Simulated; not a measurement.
# CH2Si (triplet): wave-function methods side by side at distance Si1–H3 = 2.032 Å, cc-pVDZ, part 2 of 2

Gaussian basis; cc-pVDZ, core rule «outside noble gas», up to 6 orbitals frozen. Earlier steps stand in the parts before.

## 11. CASSCF and MRCISD+Q, 10 electrons in 10 orbitals

File in.yaml:

```yaml
crystal:
  periodic: [false, false, false]
  atoms:
    - {symbol: Si, position_ang: [0.000000, -0.010495, 0.469976]}
    - {symbol: C, position_ang: [0.000000, -0.010495, -1.350280]}
    - {symbol: H, position_ang: [0.000000, 1.640488, 1.654577]}
    - {symbol: H, position_ang: [0.000000, -1.222984, 1.339952]}
basis:
  gaussian: {orbitals: cc-pVDZ}
magnetization: {spin_polarized: false, initial_magnetization: 2}
correlation: {method: fic_mrcisd_q, electrons: outside_noble_gas, active_space: {window: {electrons: 10, orbitals: 10}, shells: [{species: C, l: s, shell: 2}, {species: C, l: p, shell: 2}, {species: H, l: s, shell: 1}, {species: Si, l: s, shell: 3}, {species: Si, l: p, shell: 3}]}}
```

On the command line:

```console
$ dft run in.yaml --threads 1 --pin off --events-out ev --progress --plain --max-ram 2393MiB
```

Standard output (excerpt; [...] marks lines left out):

```text
Functional definition: HF
  name "HF"
  cite "Fock, Z. Phys. 61, 126 (1930) doi:10.1007/BF01340294"
  parent pbe
[...]
784 factors; integrals over basis functions are off by at most 2.1e-7 eV
[...]
mean field -8917.39362346 eV, -327.7081712355 hartree, gradient 1.9e-6 eV, S^2 2.000000; 7 other end points of the search recorded, 0 dependent functions left out
reference -8917.39362346 eV, -327.7081712355 hartree; 12, 10 occupied and 30, 32 virtual orbitals, 784 factors
state -8919.98915583 eV, -327.8035552909 hartree
contracted CI cycle   1: correlation 0.00000000 eV, 0.0000000000 hartree, residual 1.46e1 eV
contracted CI cycle   2: correlation -3.39371270 eV, -0.1247166413 hartree, residual 2.95e0 eV
contracted CI cycle   3: correlation -3.53140599 eV, -0.1297767764 hartree, residual 6.16e-1 eV
contracted CI cycle   4: correlation -3.53777653 eV, -0.1300108893 hartree, residual 1.51e-1 eV
contracted CI cycle   5: correlation -3.53815590 eV, -0.1300248309 hartree, residual 3.69e-2 eV
contracted CI cycle   6: correlation -3.53817808 eV, -0.1300256461 hartree, residual 9.07e-3 eV
contracted CI cycle   7: correlation -3.53817942 eV, -0.1300256953 hartree, residual 2.36e-3 eV
contracted CI cycle   8: correlation -3.53817950 eV, -0.1300256985 hartree, residual 5.77e-4 eV
state -8919.98915583 eV, -327.8035552909 hartree; corrected -8923.76529318 eV, -327.9423257790 hartree
Total energy: -8923.76529318 eV, -327.9423257790 hartree
Checks for a lower state left out: starts, orbital_swaps
```

It took 19 s on 1 thread of Arm Neoverse N1, shared host; peak memory 0.55 GiB.

From the report: 31,360 determinants; active occupations 1.98, 1.97, 1.94, 1.91, 1.00, 0.99, 0.10, 0.05, 0.03, 0.02.

## 12. CASSCF and NEVPT4(SD), 10 electrons in 10 orbitals

File in.yaml:

```yaml
crystal:
  periodic: [false, false, false]
  atoms:
    - {symbol: Si, position_ang: [0.000000, -0.010495, 0.469976]}
    - {symbol: C, position_ang: [0.000000, -0.010495, -1.350280]}
    - {symbol: H, position_ang: [0.000000, 1.640488, 1.654577]}
    - {symbol: H, position_ang: [0.000000, -1.222984, 1.339952]}
basis:
  gaussian: {orbitals: cc-pVDZ}
magnetization: {spin_polarized: false, initial_magnetization: 2}
correlation: {method: fic_nevpt4_sd, electrons: outside_noble_gas, active_space: {window: {electrons: 10, orbitals: 10}, shells: [{species: C, l: s, shell: 2}, {species: C, l: p, shell: 2}, {species: H, l: s, shell: 1}, {species: Si, l: s, shell: 3}, {species: Si, l: p, shell: 3}]}}
```

The command is unchanged.

Standard output (excerpt; [...] marks lines left out):

```text
Functional definition: HF
  name "HF"
  cite "Fock, Z. Phys. 61, 126 (1930) doi:10.1007/BF01340294"
  parent pbe
[...]
784 factors; integrals over basis functions are off by at most 2.1e-7 eV
[...]
mean field -8917.39362346 eV, -327.7081712355 hartree, gradient 1.9e-6 eV, S^2 2.000000; 7 other end points of the search recorded, 0 dependent functions left out
reference -8917.39362346 eV, -327.7081712355 hartree; 12, 10 occupied and 30, 32 virtual orbitals, 784 factors
state -8919.98915583 eV, -327.8035552909 hartree
state -8919.98915583 eV, -327.8035552909 hartree; corrected -8923.68481824 eV, -327.9393683796 hartree
Total energy: -8923.68481824 eV, -327.9393683796 hartree
Checks for a lower state left out: starts, orbital_swaps
```

Run time: 17 s. Hardware: 1 thread of Arm Neoverse N1, shared host; peak memory 0.55 GiB.

From the report: 31,360 determinants; active occupations 1.98, 1.97, 1.94, 1.91, 1.00, 0.99, 0.10, 0.05, 0.03, 0.02.

## 13. CASSCF and NEVPT2, 10 electrons in 10 orbitals

File in.yaml:

```yaml
crystal:
  periodic: [false, false, false]
  atoms:
    - {symbol: Si, position_ang: [0.000000, -0.010495, 0.469976]}
    - {symbol: C, position_ang: [0.000000, -0.010495, -1.350280]}
    - {symbol: H, position_ang: [0.000000, 1.640488, 1.654577]}
    - {symbol: H, position_ang: [0.000000, -1.222984, 1.339952]}
basis:
  gaussian: {orbitals: cc-pVDZ}
magnetization: {spin_polarized: false, initial_magnetization: 2}
correlation: {method: sc_nevpt2, electrons: outside_noble_gas, active_space: {window: {electrons: 10, orbitals: 10}, shells: [{species: C, l: s, shell: 2}, {species: C, l: p, shell: 2}, {species: H, l: s, shell: 1}, {species: Si, l: s, shell: 3}, {species: Si, l: p, shell: 3}]}}
```

The command is unchanged.

Standard output (excerpt; [...] marks lines left out):

```text
Functional definition: HF
  name "HF"
  cite "Fock, Z. Phys. 61, 126 (1930) doi:10.1007/BF01340294"
  parent pbe
[...]
784 factors; integrals over basis functions are off by at most 2.1e-7 eV
[...]
mean field -8917.39362346 eV, -327.7081712355 hartree, gradient 1.9e-6 eV, S^2 2.000000; 7 other end points of the search recorded, 0 dependent functions left out
reference -8917.39362346 eV, -327.7081712355 hartree; 12, 10 occupied and 30, 32 virtual orbitals, 784 factors
state -8919.98915583 eV, -327.8035552909 hartree
state -8919.98915583 eV, -327.8035552909 hartree; corrected -8922.89953573 eV, -327.9105097795 hartree
Total energy: -8922.89953573 eV, -327.9105097795 hartree
Checks for a lower state left out: starts, orbital_swaps
```

It took 14 s on 1 thread of Arm Neoverse N1, shared host.

From the report: 31,360 determinants; active occupations 1.98, 1.97, 1.94, 1.91, 1.00, 0.99, 0.10, 0.05, 0.03, 0.02.

## 14. Natural occupations

Natural occupations of the CASSCF valence state about the gap (report; correlated orbitals 1 to 10): 1.982, 1.973, 1.943, 1.912, 0.997, 0.985, 0.102, 0.051, 0.034, 0.021. The count of effectively unpaired electrons, Σ n²(2 − n)², is 2.10; a single determinant of this spin has 2.

## 15. The ladder

No level here is safe as a reference; RCCSDT(Q) serves as a yardstick only. Rows without a time come out of other runs: HF, MP2 and CCSD of CCSD(T), CCSDT of CCSDT(Q), CASSCF and MRCISD of the multireference runs.

Differences are taken before rounding.

```csv
method,energy from the lowest RHF (meV),from RCCSDT(Q) (meV),time
RHF,0.0,+6383.2,
RMP2,-4943.2,+1440.0,
UMP2,-4906.6,+1476.6,
CISD,-5571.5,+811.7,3.6 s
RCCSD,-6056.3,+326.9,
UCCSD,-6058.2,+325.0,
RCCSD(T),-6302.3,+80.9,10 s
UCCSD(T),-6301.1,+82.1,11 s
BCCD(T),-6301.8,+81.4,10 s
RCCSDT,-6363.1,+20.1,
UCCSDT,-6363.3,+19.8,
RCCSDT(Q),-6383.2,0,41 s
UCCSDT(Q),-6385.3,-2.1,43 s
CASSCF pair,-731.0,+5652.2,
NEVPT2 pair,-5063.1,+1320.1,2.4 s
MRCISD pair,-5728.3,+654.8,
MRCISD+Q pair,-6284.3,+98.9,3.6 s
CASSCF valence,-2595.6,+3787.6,
NEVPT2 valence,-5506.0,+877.2,14 s
NEVPT4(SD) valence,-6291.2,+91.9,17 s
MRCISD valence,-6133.8,+249.4,
MRCISD+Q valence,-6371.7,+11.5,19 s
```

Among the levels timed on like hardware and quicker than the yardstick, those that no quicker one beats, quickest first: NEVPT2 pair (2.4 s, +1320.1 meV); CISD (3.6 s, +811.7 meV); MRCISD+Q pair (3.6 s, +98.9 meV); BCCD(T) (10 s, +81.4 meV); RCCSD(T) (10 s, +80.9 meV); MRCISD+Q valence (19 s, +11.5 meV).

Left out of the table: UHF (another determinant or state than the rows shown).

## 16. Results

What follows sums up all 2 parts.

```
                      quantity        value
RCCSDT(Q) below the RHF energy   -6.3832 eV
           RMP2 from RCCSDT(Q)  +1440.0 meV
           UMP2 from RCCSDT(Q)  +1476.6 meV
          RCCSD from RCCSDT(Q)   +326.9 meV
       RCCSD(T) from RCCSDT(Q)    +80.9 meV
       UCCSD(T) from RCCSDT(Q)    +82.1 meV
      UCCSDT(Q) from RCCSDT(Q)     -2.1 meV
    NEVPT2 pair from RCCSDT(Q)  +1320.1 meV
  MRCISD+Q pair from RCCSDT(Q)    +98.9 meV
 NEVPT2 valence from RCCSDT(Q)   +877.2 meV
                 T1 diagnostic        0.026
effectively unpaired electrons         2.10
```

RCCSD(T) misses by +80.9 meV, 1.3 % of the correlation energy. One determinant dominates. Coupled cluster took another determinant than the lowest Hartree-Fock one. Warnings: spin contamination; coupled cluster took another determinant than the lowest.
